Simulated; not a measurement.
# The cluster Au2I (doublet): single points with varied inputs

How do the results and run time of the cluster Au2I (doublet) respond when the settings are drawn wide?

Method: the settings change from run to run; program: unnamed code, Gaussian basis.

## (1) The relaxed structure

The structure was relaxed beforehand with PBE0-D4 in a triple-zeta def2 set. Au, I take a core potential in def2 sets; no spin-orbit term is included.

3 atoms, charge 0, spin multiplicity 2.

Atoms are counted from 1 here; the program's logs count them from 0.

Bond lengths: Au1–Au2 2.571 Å, Au1–I3 2.526 Å. Angles: Au2–Au1–I3 141.0°.

Geometry (Å):

```
Au    0.45074   -0.20617   -0.27640
Au    1.04154    0.34419    2.16488
I    -1.49228   -0.13800   -1.88848
```

## (2) wB97X/def2-mTZVPP

Set apart from the defaults: restricted open-shell orbitals, coordinates scaled by 1.12, density fitting with def2-universal-jkfit.

in.yaml reads:

```yaml
crystal:
  periodic: [false, false, false]
  atoms:
    - {symbol: Au, position_ang: [0.504827, -0.230916, -0.309567]}
    - {symbol: Au, position_ang: [1.166521, 0.385493, 2.424668]}
    - {symbol: I, position_ang: [-1.671348, -0.154566, -2.115101]}
basis:
  gaussian: {orbitals: def2-mTZVPP, fitting: {mean_field: def2-universal-jkfit}}
magnetization: {spin_polarized: false, initial_magnetization: 1}
hamiltonian: {xc: {name: wB97X}}
scf: {omitted_lower_state_checks: [starts]}
```

On the command line:

```
$ dft run in.yaml --threads 4 --pin off --events-out ev --progress --plain --max-ram 3916MiB
```

The log of the run:

```text
Functional definition: wB97X
  name "wB97X"
  cite "Chai & Head-Gordon, J. Chem. Phys. 128, 084106 (2008) doi:10.1063/1.2834918"
  cite "Becke, J. Chem. Phys. 107, 8554 (1997) doi:10.1063/1.475007"
  parameter omega = 0.3/bohr
  parameter cx = 0.157706
  parameter cx1 = 0.726479
  parameter cx2 = 1.04760
  parameter cx3 = -5.70635
  parameter cx4 = 13.2794
  parameter css1 = -4.33879
  parameter css2 = 18.2308
  parameter css3 = -31.7430
  parameter css4 = 17.2901
  parameter cos1 = 2.37031
  parameter cos2 = -11.3995
  parameter cos3 = 6.58405
  parameter cos4 = -3.78132
  # The coefficients of nought are those of the uniform gas.
  exchange = spin_sum(e_x_unif_sr(omega)*poly(b97_u_x, 1 - cx, cx1, cx2, cx3, cx4)) + cx*exact_x_sr(omega)
      + exact_x_lr(omega)
  correlation = spin_sum(e_c_pw_same_spin*poly(b97_u_same, 1, css1, css2, css3, css4))
      + integral(e_c_pw_opposite_spin*poly(b97_u_opposite, 1, cos1, cos2, cos3, cos4))
these checks for a lower state are left out or cut short: starts
712 factors; integrals over basis functions are off by at most 2.6e-2 eV
712 factors; integrals over basis functions are off by at most 8.8e-7 eV
mean field evaluation 1: about -15485.6017 eV, gradient 3.3e1 eV
mean field evaluation 2: about -15485.5789 eV, gradient 3.4e1 eV
mean field evaluation 4: about -15487.8022 eV, gradient 1.3e1 eV
mean field evaluation 8: about -15488.4721 eV, gradient 7.0e-1 eV
mean field evaluation 16: about -15488.5476 eV, gradient 1.2e-2 eV
mean field -15488.54756871 eV, -569.1936246355 hartree, gradient 4.6e-5 eV, S^2 0.750000; 0 other end points of the search recorded, 0 dependent functions left out
reference -15488.54754611 eV, -569.1936238050 hartree; 32, 31 occupied and 76, 77 virtual orbitals, 712 factors
Total energy: -15488.54754611 eV, -569.1936238050 hartree
Checks for a lower state left out: starts
```

Run time: 6.5 s. Hardware: 4 threads of Arm Neoverse V2, shared host.

## (3) BLYP/def2-TZVPD

Set apart from the defaults: a grid of angular degree 23, D3(BJ) dispersion.

in.yaml reads:

```yaml
crystal:
  periodic: [false, false, false]
  atoms:
    - {symbol: Au, position_ang: [0.450738, -0.206175, -0.276399]}
    - {symbol: Au, position_ang: [1.041537, 0.344190, 2.164882]}
    - {symbol: I, position_ang: [-1.492275, -0.138005, -1.888483]}
basis:
  gaussian: {orbitals: def2-TZVPD, final_grid: {core_spheres: 8, valence_spheres: 7, degree: 23}}
magnetization: {spin_polarized: true, initial_magnetization: 1}
hamiltonian: {xc: {name: BLYP}, dispersion: d3bj}
scf: {omitted_lower_state_checks: [starts]}
output: {forces: true}
```

Launched as before.

The log of the run (excerpt; [...] marks lines left out):

```text
Functional definition: BLYP
  name "BLYP"
  cite "Becke, Phys. Rev. A 38, 3098 (1988) doi:10.1103/PhysRevA.38.3098"
  cite "Lee, Yang & Parr, Phys. Rev. B 37, 785 (1988) doi:10.1103/PhysRevB.37.785"
[...]
1150 factors; their error is unknown
[...]
mean field -15487.35371950 eV, -569.1497514864 hartree, gradient 9.4e-6 eV, S^2 0.751570; 0 other end points of the search recorded, 0 dependent functions left out
[...]
reference -15487.35402581 eV, -569.1497627430 hartree; 32, 31 occupied and 113, 114 virtual orbitals, 1150 factors
Total energy: -15487.61966011 eV, -569.1595246235 hartree
Atom 0 at     0.450738    -0.206175    -0.276399 Å, force     0.292321    -0.030971     0.171761 eV/Å
Atom 1 at     1.041537     0.344190     2.164882 Å, force     0.110262     0.036869     0.230658 eV/Å
Atom 2 at    -1.492275    -0.138005    -1.888483 Å, force    -0.402583    -0.005897    -0.402419 eV/Å
Dipole moment:     0.124846     0.015420     0.171227 e Å
Checks for a lower state left out: starts
```

Wall time 2.5 s (4 threads of Arm Neoverse V2, shared host).

Largest force 0.569 eV/Å, dipole 1.02 D, ⟨S²⟩ 0.752.

## (4) HSE06/def2-TZVP

This run has a grid of angular degree 47.

in.yaml reads:

```yaml
crystal:
  periodic: [false, false, false]
  atoms:
    - {symbol: Au, position_ang: [0.450738, -0.206175, -0.276399]}
    - {symbol: Au, position_ang: [1.041537, 0.344190, 2.164882]}
    - {symbol: I, position_ang: [-1.492275, -0.138005, -1.888483]}
basis:
  gaussian: {orbitals: def2-TZVP, final_grid: {core_spheres: 20, valence_spheres: 16, degree: 47}}
magnetization: {spin_polarized: true, initial_magnetization: 1}
hamiltonian: {xc: {name: HSE06}}
scf: {omitted_lower_state_checks: [starts]}
output: {forces: true}
```

Same command.

The log of the run (excerpt; [...] marks lines left out):

```text
Functional definition: HSE06
  name "HSE06"
  cite "Heyd, Scuseria & Ernzerhof, J. Chem. Phys. 118, 8207 (2003) doi:10.1063/1.1564060"
  cite "Krukau, Vydrov, Izmaylov & Scuseria, J. Chem. Phys. 125, 224106 (2006) doi:10.1063/1.2404663"
  cite "Heyd & Scuseria, J. Chem. Phys. 120, 7274 (2004) doi:10.1063/1.1668634"
  cite "Ernzerhof & Perdew, J. Chem. Phys. 109, 3313 (1998) doi:10.1063/1.476928"
  cite "Perdew, Burke & Ernzerhof, Phys. Rev. Lett. 77, 3865 (1996) doi:10.1103/PhysRevLett.77.3865"
  parent pbe
[...]
  # The whole range is PBE's own exchange, as in plane waves. The composition of these papers is wPBEh.
[...]
1232 factors; integrals over basis functions are off by at most 3.5e-4 eV
72 factors; integrals over basis functions are off by at most 6.9e-6 eV
[...]
mean field -15489.38108514 eV, -569.2242557993 hartree, gradient 1.3e-5 eV, S^2 0.758598; 0 other end points of the search recorded, 0 dependent functions left out
[...]
reference -15489.38112433 eV, -569.2242572394 hartree; 32, 31 occupied and 98, 99 virtual orbitals, 1232 factors
Total energy: -15489.38112433 eV, -569.2242572394 hartree
Atom 0 at     0.450738    -0.206175    -0.276399 Å, force    -0.006447     0.005349     0.012155 eV/Å
Atom 1 at     1.041537     0.344190     2.164882 Å, force     0.013546    -0.001351     0.008247 eV/Å
Atom 2 at    -1.492275    -0.138005    -1.888483 Å, force    -0.007099    -0.003998    -0.020402 eV/Å
Dipole moment:     0.293880     0.039660     0.414550 e Å
Checks for a lower state left out: starts
```

It took 9 s on 4 threads of Arm Neoverse V2, shared host.

Largest force 0.022 eV/Å, dipole 2.45 D, ⟨S²⟩ 0.759.

## (5) MP2/def2-SVP

This run has coordinates scaled by 1.12, correlated electrons set to all, the search for lower states set to off.

in.yaml reads:

```yaml
crystal:
  periodic: [false, false, false]
  atoms:
    - {symbol: Au, position_ang: [0.504827, -0.230916, -0.309567]}
    - {symbol: Au, position_ang: [1.166521, 0.385493, 2.424668]}
    - {symbol: I, position_ang: [-1.671348, -0.154566, -2.115101]}
basis:
  gaussian: {orbitals: def2-SVP}
magnetization: {spin_polarized: true, initial_magnetization: 1}
hamiltonian: {xc: {name: HF}}
correlation: {method: mp2, electrons: all}
scf: {lower_state_search: off}
output: {forces: true}
```

Launched as before.

The log of the run (excerpt; [...] marks lines left out):

```text
Functional definition: HF
  name "HF"
  cite "Fock, Z. Phys. 61, 126 (1930) doi:10.1007/BF01340294"
  parent pbe
[...]
986 factors; integrals over basis functions are off by at most 3.1e-4 eV
[...]
mean field -15409.04734163 eV, -566.2720451775 hartree, gradient 4.6e-6 eV, S^2 0.773507; 0 other end points of the search recorded, 0 dependent functions left out
reference -15409.04734163 eV, -566.2720451775 hartree; 32, 31 occupied and 58, 59 virtual orbitals, 986 factors
second order -22.11637271 eV of doubles, -0.00000000 eV of singles
[...]
Total energy: -15431.16371434 eV, -567.0848068836 hartree
Atom 0 at     0.504827    -0.230916    -0.309567 Å, force    -1.377512     0.272425    -0.377286 eV/Å
Atom 1 at     1.166521     0.385493     2.424668 Å, force    -0.198271    -0.209576    -0.904272 eV/Å
Atom 2 at    -1.671348    -0.154566    -2.115101 Å, force     1.575783    -0.062849     1.281559 eV/Å
Dipole moment:     0.518703     0.075181     0.749385 e Å
Checks for a lower state left out: starts, cluster_reference, orbital_swaps, neighbouring_geometries, increment
```

It took 3.5 s on 4 threads of Arm Neoverse V2, shared host.

Largest force 2.032 eV/Å, dipole 4.39 D, ⟨S²⟩ 0.774.

## (6) All runs side by side

| level | charge | multiplicity | geometry | functions | energy (eV) | time |
| --- | --- | --- | --- | --- | --- | --- |
| wB97X/def2-mTZVPP | 0 | 2 | scaled | 108 | -15488.548 | 6.5 s |
| BLYP/def2-TZVPD | 0 | 2 | relaxed | 145 | -15487.620 | 2.5 s |
| HSE06/def2-TZVP | 0 | 2 | relaxed | 130 | -15489.381 | 9 s |
| MP2/def2-SVP | 0 | 2 | scaled | 90 | -15431.164 | 3.5 s |

## (7) Results

| quantity | value |
| --- | --- |
| runs | 4 |
| quickest | BLYP/def2-TZVPD, 2.5 s |
| slowest | HSE06/def2-TZVP, 9 s |
| spread of total energies, same state and geometry | 1.8 eV |
| dipole, same state and geometry | 1.02 to 2.45 D |

HSE06/def2-TZVP took 4 times as long as BLYP/def2-TZVPD. The jobs differ in tasks and options as well as level. At the PBE0-D4/def2-TZVP geometry and in the same state, the sound runs without point charges leave forces up to 0.57 eV/Å (BLYP/def2-TZVPD), against 2.0 eV/Å where the atoms were moved.
